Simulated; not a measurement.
A run. Input:

Input:
```yaml
crystal:
  lattice:
    - [0.0, 3.408236814, 3.408236814]
    - [3.408236814, 0.0, 3.408236814]
    - [3.408236814, 3.408236814, 0.0]
  atoms:
    - { symbol: Mg, position: [0.25, 0.25, 0.25] }
    - { symbol: Mg, position: [0.75, 0.75, 0.75] }
    - { symbol: Sn, position: [0.0, 0.0, 0.0] }
kpoints:
  mp_grid: { grid: [10, 10, 10] }
  band_path:
    path:
      - [[0.0, 0.0, 0.0], [0.5, 0.0, 0.5], [0.625, 0.25, 0.625]]  # Γ-X-U
      - [[0.375, 0.375, 0.75], [0.0, 0.0, 0.0], [0.5, 0.5, 0.5], [0.5, 0.25, 0.75], [0.5, 0.0, 0.5]]  # K-Γ-L-W-X
    npoints: 18
basis: { xc_grid: 2 }
hamiltonian:
  xc: pbe
  pseudopotentials: { kind: paw }
scf:
  n_extra_bands: 8
  convergence: { dr2_threshold: 0.0000000001 }
  occupations: { method: gaussian, width: 0.1 }
checkpoint: { write: metal.run }
output:
  forces: true
  stress: true
  eigenvalues: true
  cutoff_correction: 700 eV
  dos:
    e_range: [-15.0, 12.0]
    de: 0.05
    nscf_kmesh: { grid: [16, 16, 16] }
    projected: { site_lists: { cell: [Mg, Sn] } }
```

Output (shortened):

```
Pseudopotential: Mg, paw, valence charge 10
Pseudopotential: Sn, paw, valence charge 14
Functional definition: PBE
Crystal: 3 atoms, lattice volume = 79.181 Å³
Basis set: ecut = 420 eV, 1471 PW (Γ), exchange–correlation on 72×72×72 points (8 copies of the dense FFT grid, shifted against one another)
Bands: 25, of which v1, the nominal top of the filled ones, is band 17 counted from 1 (16 counted from 0)
Symmetry: 48 space group operations
Space group: Fm-3m (ITA 225), of the structure as read, at distance tolerance 4.3e-5 Å
k-points: 47 of 1000
SCF iter   1: F=—  HF=-9872.397539 eV  |F-HF|=—  |Δ(HF+E_count)|=         —  Δρ=3.10e-3  dr2=1.88e-2  ethr=1.77e-3  ⟨swp⟩=7.3  Hψ=6256  notcnv=0  defer=9
preconditioner: auto → Kerker (q_TF=auto, 2.370 Å⁻¹)
SCF iter   2: F=—  HF=-9872.394528 eV  |F-HF|=—  |Δ(HF+E_count)|=   3.01e-3  Δρ=2.25e-3  dr2=1.03e-2  ethr=5.52e-5  ⟨swp⟩=1.1  Hψ=1560  notcnv=0  defer=12
SCF iter   3: F=—  HF=-9872.392273 eV  |F-HF|=—  |Δ(HF+E_count)|=   2.26e-3  Δρ=7.36e-4  dr2=5.39e-4  ethr=3.04e-5  ⟨swp⟩=2.0  Hψ=1249  notcnv=0  defer=12
SCF iter   4: F=—  HF=-9872.392195 eV  |F-HF|=—  |Δ(HF+E_count)|=   7.79e-5  Δρ=4.03e-4  dr2=2.20e-4  ethr=1.59e-6  ⟨swp⟩=2.0  Hψ=1314  notcnv=0  defer=12
SCF iter   5: F=—  HF=-9872.392403 eV  |F-HF|=—  |Δ(HF+E_count)|=   2.08e-4  Δρ=2.16e-4  dr2=4.56e-5  ethr=6.48e-7  ⟨swp⟩=2.0  Hψ=1505  notcnv=0  defer=12
SCF iter   6: F=—  HF=-9872.392428 eV  |F-HF|=—  |Δ(HF+E_count)|=   2.49e-5  Δρ=4.84e-5  dr2=2.73e-6  ethr=1.34e-7  ⟨swp⟩=2.9  Hψ=1836  notcnv=0  defer=12
SCF iter   7: F=—  HF=-9872.392436 eV  |F-HF|=—  |Δ(HF+E_count)|=   8.52e-6  Δρ=2.55e-5  dr2=4.16e-7  ethr=8.02e-9  ⟨swp⟩=2.0  Hψ=1518  notcnv=0  defer=12
SCF iter   8: F=—  HF=-9872.392436 eV  |F-HF|=—  |Δ(HF+E_count)|=   3.93e-8  Δρ=4.16e-6  dr2=1.30e-8  ethr=1.22e-9  ⟨swp⟩=2.0  Hψ=1494  notcnv=0  defer=12
SCF iter  10: F=-9872.392436 eV  HF=-9872.392436 eV  |F-HF|=9.09e-12  |Δ(HF+E_count)|=  4.37e-11  Δρ=8.13e-8  dr2=4.30e-12  ethr=1.00e-12  ⟨swp⟩=9.7  Hψ=5334  notcnv=0
SCF 1 converged in 10 iterations: F = -9872.392436 eV  dr2 = 4.30e-12
NSCF: frozen V_eff on 110 k-points
NSCF: frozen V_eff on 145 k-points
SCF converged after 10 iterations
Free energy (F): -9872.392436 eV
Harris-Foulkes:  -9872.392436 eV  (|F-HF|=9.09e-12)
Internal energy: -9872.390567 eV  (E = F + TS)
E sigma→0 (E₀):  -9872.391502 eV
Entropy (-TS):   -0.001869 eV (-0.623 meV/atom)
Estimated correction to a cutoff of 700 eV: -0.001199 eV
Fermi energy:    6.751771 eV
--- Per-component energies (eV) ---
  E_band       = -835.015734
  E_kinetic    = 338.386135
  E_local      = -4422.194920  (includes V_loc(G=0)·N_el)
  E_nonlocal   = 159.058451
  E_hartree    = 1837.827867
  E_xc         = -439.420424
  E_vxc        = -169.716288  (∫ρ·V_xc dr)
  E_paw        = -4723.791528  (= ΣΔE_a)
  E_vpaw       = -416.204839  (= ΣTr[D̂ρ^β])
  E_aug_tail   = -0.000003  (compensation charges beyond the density's cutoff)
  E_ewald      = -2622.256145
  E_smearing   = -0.001869  (= −TS)
  E_closure    = 0.000000  (closes the sum)
  Σ components = -9872.392436   (vs F -9872.392436, Δ=0.00e0)
  [band-id]    e_kinetic+e_local+e_nonlocal+2·e_hartree+e_vxc+e_vpaw+e_augmentation_tail = -835.015732   (vs E_band -835.015734, Δ=2.67e-6)
--- Forces (eV/Å), atoms counted from 1 ---
  atom   1  Mg     0.00000000     0.00000000     0.00000000
  atom   2  Mg     0.00000000     0.00000000     0.00000000
  atom   3  Sn     0.00000000     0.00000000     0.00000000
  max |Σ_I F_I| component: 1.20e-16 eV/Å
--- Stress (GPa, compression-positive) ---
       -0.001520       0.000000       0.000000
        0.000000      -0.001520       0.000000
        0.000000       0.000000      -0.001520
  P = ⅓ Tr σ = -0.0015 GPa (-0.015 kbar)
--- Band table (eV; the first three rows and the last of 47) ---
  k-point 0: bands = ["-69.7769", "-69.7759", "-36.5333", "-36.5333", "-36.5333", "-36.5270", "-36.5270", "-36.5270", "-14.1628", "-14.1628", "-14.1628", "-14.1276", "-14.1276", "-2.1969", "6.7986", "6.7986", "6.7986", "8.0840", "8.9132", "8.9132", "8.9132", …
  k-point 1: bands = ["-69.7769", "-69.7759", "-36.5332", "-36.5332", "-36.5332", "-36.5271", "-36.5271", "-36.5271", "-14.1628", "-14.1626", "-14.1626", "-14.1276", "-14.1276", "-2.1175", "5.8568", "6.6715", "6.6715", "8.3048", "9.1108", "9.1108", "9.3204", …
  k-point 2: bands = ["-69.7768", "-69.7760", "-36.5327", "-36.5327", "-36.5327", "-36.5276", "-36.5276", "-36.5276", "-14.1628", "-14.1618", "-14.1618", "-14.1275", "-14.1275", "-1.8870", "4.5261", "6.4166", "6.4166", "7.9527", "9.4005", "9.4005", "10.5142", …
  k-point 46: bands = ["-69.7765", "-69.7764", "-36.5345", "-36.5342", "-36.5313", "-36.5290", "-36.5262", "-36.5260", "-14.1631", "-14.1602", "-14.1570", "-14.1285", "-14.1258", "-0.4519", "2.7868", "3.4089", "4.2062", "8.8509", "8.8634", "10.6038", …
```

Cost: very roughly 23 core-seconds on shared cores.

Symmetry was held in the PBE relaxation; of distortions, only those at the zone centre were tested. The measured gap is 0.36 eV (indirect, Γ–X; temperature not stated; as given in Byungki Ryu, Sungjin Park, Eun-Ae Choi et al., Journal of the Korean Physical Society (2019), arXiv:1905.06140), which this level misses. Spin–orbit coupling is left out wherever it is not named.

Potentials: the later of the program's two PAW sets.

The program is a plane-wave DFT code.
